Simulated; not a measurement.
**CNO radical: geometry and vibrations**

What shape does CNO radical take? The plan is to relax it, check the end point by its vibrations and derive ideal-gas thermochemistry.

Method: UKS PBE0-D4/def2-TZVP; program: unnamed code, Gaussian basis.

Plan: relaxation at PBE0-D4/def2-TZVP; harmonic vibrations at the same level.

1 further run of the same task is left out (set aside as unsound or not needed).

**1. The system as given**

SMILES `[N]=C=O`, 3 atoms, charge 0, spin multiplicity 2.

Atoms are counted from 1 here; the program's logs count them from 0.

Bond lengths: N1–C2 1.200 Å, C2–O3 1.162 Å. Angles: N1–C2–O3 180.0°.

The start is a GFN2-xTB geometry.

**2. Geometry optimisation, PBE0-D4/def2-TZVP**

in.yaml reads:

```yaml
crystal:
  periodic: [false, false, false]
  atoms:
    - {symbol: N, position_ang: [0.954070, 0.416950, 0.570780]}
    - {symbol: C, position_ang: [-0.010180, -0.004430, -0.006090]}
    - {symbol: O, position_ang: [-0.943890, -0.412520, -0.564690]}
basis:
  gaussian: {orbitals: def2-TZVP}
magnetization: {spin_polarized: true, initial_magnetization: 1}
hamiltonian: {xc: pbe0, dispersion: d4}
relax: {f_tol: 0.005, max_steps: 150}
```

Further steps of the session: Force constants and modes.

**Question.** What will the summary of the whole plan be? Wanted: point group; shift from the start; total energy; dispersion term; dipole moment; lowest, highest wavenumber.

The runs gave:

| quantity | value |
| --- | --- |
| point group | C∞v |
| steps | 4 |
| shift from the start (rms) | 0.013 Å |
| total energy | -4568.4085 eV |
| dispersion term | -24 meV |
| dipole moment | 0.74 D |
| lowest, highest wavenumber | 521, 2033 cm⁻¹ |

What this shows: The relaxed geometry lies 0.013 Å (rms) from the start; the bond that changed most is N1–C2, from 1.200 to 1.222 Å. No mode is imaginary: a true minimum at this level. The stiffest mode, 2033 cm⁻¹, is a C–O and C–N stretch. Harmonic hybrid wavenumbers usually lie a few per cent above measured fundamentals. The largest Mulliken charge, +0.29 e, sits on C2.

**Sources of the measured values.**

NIST CCCBDB Release 22 (SRD 101), experimental dipoles reports, for the gas of CNO: dipole moment 0.64 D.

Wall-clock times with 3 atoms in the input: PBE0-D4/def2-TZVPP single point, 3.2 s; PBE0-D4/def2-TZVP vibrational analysis, 13 s; PBE0-D4/def2-TZVP relaxation, 27 s. They ran on 2 threads (processor not recorded). Each time covers all that its run computed. The program was a development build.
